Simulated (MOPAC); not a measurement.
MOPAC input (PM3):

```
PM3 FORCE THERMO(298,298) PRECISE LET CHARGE=-1 GEO-OK AUX(PRECISION=9) THREADS=1
C4H9

C     0.00154216 1    0.06379950 1    0.37502672 1
H     0.00396377 1   -0.09842317 1    1.50359159 1
C     0.00857777 1    1.45318937 1   -0.00611105 1
H    -0.90331309 1    2.02044117 1   -0.04732961 1
H     0.92707647 1    2.00897783 1   -0.05564775 1
C     1.24796939 1   -0.66917426 1   -0.13570982 1
H     1.30829849 1   -0.64091777 1   -1.23128203 1
H     2.16535865 1   -0.20527645 1    0.24881609 1
H     1.26889268 1   -1.72785862 1    0.16408546 1
C    -1.25663126 1   -0.65441166 1   -0.12797541 1
H    -1.32325963 1   -0.62565224 1   -1.22316631 1
H    -1.28840045 1   -1.71271331 1    0.17220276 1
H    -2.16608772 1   -0.17952982 1    0.26195236 1
```

At PM3 this structure of the isobutyl anion is a saddle point, with one imaginary mode (71.35i cm⁻¹), although the log prints "SYSTEM IS A GROUND STATE". The thermochemistry counts that mode as real, despite the footnote on frequencies below zero.

Output:

```
 *******************************************************************************
 **                                                                           **
 **                              MOPAC v23.2.5                                **
 **                                                                           **
 *******************************************************************************
 ** MOPAC's Digital Object Identifier: https://doi.org/10.5281/zenodo.6511958 **
 **                                                                           **
 ** Please cite the open-source release paper for use of this MOPAC version:  **
 ** J. E. Moussa and J. J. P. Stewart (2026)                                  **
 ** MOPAC: An open-source semiempirical molecular orbital program             **
 ** J. Open Source Softw., 11(119), 8025, https://doi.org/10.21105/joss.08025 **
 *******************************************************************************

                              PM3 CALCULATION RESULTS

 *******************************************************************************
 *  PM3        - The PM3 Hamiltonian to be used
 *  GEO-OK     - OVERRIDE INTERATOMIC DISTANCE AND OTHER SAFETY CHECKS
 *
 *
 *
 *                 CHARGE ON SYSTEM = -1
 *
 *
 *
 *  LET        - OVERRIDE SOME SAFETY CHECKS
 *  PRECISE    - TIGHTER CRITERIA TO BE USED
 *  FORCE      - FORCE CALCULATION SPECIFIED
 *  AUX        - OUTPUT AUXILIARY INFORMATION
 *  THERMO     - THERMODYNAMIC QUANTITIES TO BE CALCULATED
 *******************************************************************************
PM3 FORCE THERMO(298,298) PRECISE LET CHARGE=-1 GEO-OK AUX(PRECISION=9) THREADS=1
 C4H9

   ATOM   CHEMICAL          X               Y               Z
  NUMBER   SYMBOL      (ANGSTROMS)     (ANGSTROMS)     (ANGSTROMS)

     1       C          0.00154216  *   0.06379950  *   0.37502672  *
     2       H          0.00396377  *  -0.09842317  *   1.50359159  *
     3       C          0.00857777  *   1.45318937  *  -0.00611105  *
     4       H         -0.90331309  *   2.02044117  *  -0.04732961  *
     5       H          0.92707647  *   2.00897783  *  -0.05564775  *
     6       C          1.24796939  *  -0.66917426  *  -0.13570982  *
     7       H          1.30829849  *  -0.64091777  *  -1.23128203  *
     8       H          2.16535865  *  -0.20527645  *   0.24881609  *
     9       H          1.26889268  *  -1.72785862  *   0.16408546  *
    10       C         -1.25663126  *  -0.65441166  *  -0.12797541  *
    11       H         -1.32325963  *  -0.62565224  *  -1.22316631  *
    12       H         -1.28840045  *  -1.71271331  *   0.17220276  *
    13       H         -2.16608772  *  -0.17952982  *   0.26195236  *

          CARTESIAN COORDINATES

    NO.       ATOM           X           Y           Z

     1         C          0.0015      0.0638      0.3750
     2         H          0.0040     -0.0984      1.5036
     3         C          0.0086      1.4532     -0.0061
     4         H         -0.9033      2.0204     -0.0473
     5         H          0.9271      2.0090     -0.0556
[...]
 TRANSITION DIPOLE   0.2966         C 10 -- H 11         +24.5% ( 51.1%)     97.0%
 TRAVEL (Ang.)       0.2939         C  6 -- H  8         +24.5% ( 51.1%)     97.1%
 REDUCED MASS        0.2539         C 10 -- H 13         +24.5% ( 51.1%)     97.1%
 EFFECTIVE MASS      1.5019
 FORCE CONSTANT      1.4149

 VIBRATION         30   17A'          ATOM PAIR      ENERGY CONTRIBUTION    RADIAL
 FREQUENCY          3169.51         C 10 -- H 13         +20.5% ( 43.6%)     98.2%
 TRANSITION DIPOLE   0.1579         C  6 -- H  8         +20.5% ( 43.6%)     98.2%
 TRAVEL (Ang.)       0.3474         C 10 -- H 11         +19.9% ( 42.9%)     98.1%
 REDUCED MASS        0.1763         C  6 -- H  7         +19.9% ( 42.9%)     98.1%
 EFFECTIVE MASS      1.1396
 FORCE CONSTANT      1.0437

 VIBRATION         31   14A"          ATOM PAIR      ENERGY CONTRIBUTION    RADIAL
 FREQUENCY          3170.67         C  6 -- H  7         +20.3% ( 43.3%)     98.2%
 TRANSITION DIPOLE   0.1931         C 10 -- H 11         +20.3% ( 43.3%)     98.2%
 TRAVEL (Ang.)       0.3478         C  6 -- H  8         +20.0% ( 43.0%)     98.2%
 REDUCED MASS        0.1759         C 10 -- H 13         +20.0% ( 43.0%)     98.1%
 EFFECTIVE MASS      1.1361
 FORCE CONSTANT      1.0416

 VIBRATION         32   18A'          ATOM PAIR      ENERGY CONTRIBUTION    RADIAL
 FREQUENCY          3213.82         C  3 -- H  5         +49.7% ( 69.9%)     96.3%
 TRANSITION DIPOLE   0.0908         C  3 -- H  4         +49.7% ( 69.9%)     96.3%
 TRAVEL (Ang.)       0.2084         C  1 -- C  3          +0.6% (  8.0%)     97.7%
 REDUCED MASS        0.4833
 EFFECTIVE MASS      1.2583
 FORCE CONSTANT      2.9413

 VIBRATION         33   15A"          ATOM PAIR      ENERGY CONTRIBUTION    RADIAL
 FREQUENCY          3227.25         C  3 -- H  4         +49.4% ( 72.0%)     97.5%
 TRANSITION DIPOLE   0.1196         C  3 -- H  5         +49.4% ( 72.0%)     97.5%
 TRAVEL (Ang.)       0.1980         C  1 -- C  3          +1.2% ( 11.4%)      0.0%
 REDUCED MASS        0.5332
 EFFECTIVE MASS      1.5975
 FORCE CONSTANT      3.2717

      SYMMETRY NUMBER FOR POINT-GROUP Cs  =  1

          SYSTEM IS A GROUND STATE

 C4H9

          MOLECULE IS NOT LINEAR

          THERE ARE 33 GENUINE VIBRATIONS IN THIS SYSTEM
          THIS THERMODYNAMICS CALCULATION IS LIMITED TO
          MOLECULES WHICH HAVE NO INTERNAL ROTATIONS

                    CALCULATED THERMODYNAMIC PROPERTIES
                                          *
   TEMP. (K)   PARTITION FUNCTION   H.O.F.    ENTHALPY  HEAT CAPACITY ENTROPY
                                   KCAL/MOL   CAL/MOLE    CAL/K/MOL  CAL/K/MOL

 298.00  VIB.     0.2096D+02                  2222.8502    15.4218    13.5052
         ROT.     0.4790D+05                   888.2803     2.9808    24.3968
         INT.     0.1004D+07                  3111.1305    18.4026    37.9020
         TRA.     0.4173D+27                  1480.4672     4.9680    38.0462
         TOT.                       18.901    4591.5977    23.3706    75.9482

   *: NOTE: HEATS OF FORMATION ARE RELATIVE TO THE
            ELEMENTS IN THEIR STANDARD STATE AT 298K
              (=  Standard Enthalpy of Formation).

            Hvib:  Zero-point energy is not included.
                   frequencies of less than zero cm-1 are not included.
            Hrot = (3/2)RT
            Htra = (3/2)RT + pV = (5/2)RT

            Heat capacity is Cp, not Cv

          For more information, see: HTTP://OpenMOPAC.net/Manual/thermochemistry.html

           FORCE CONSTANT IN CARTESIAN COORDINATES (Millidynes/A)

    ATOM   CHEMICAL       X               Y               Z
   NUMBER   SYMBOL  FORCE CONSTANT  FORCE CONSTANT  FORCE CONSTANT

      1       C        7.109710        9.136218        7.725138
      2       H        3.638519        0.717002        0.687879
      3       C        1.896499        9.563586        9.357282
      4       H        0.180412        1.944657        4.343982
      5       H        0.180755        1.946069        4.342227
      6       C        8.096738        7.993312        7.845986
      7       H        5.315985        0.725857        0.697413
      8       H        1.104319        1.824903        3.832369
      9       H        1.482481        4.457445        0.717360
     10       C        8.096855        7.993103        7.846078
     11       H        5.315867        0.725870        0.697518
     12       H        1.482472        4.457460        0.717355
     13       H        1.105108        1.823694        3.832789

 **********************
 *                    *
 * JOB ENDED NORMALLY *
 *                    *
 **********************

 == MOPAC DONE ==
```

The dipole moment of an ion depends on the origin.
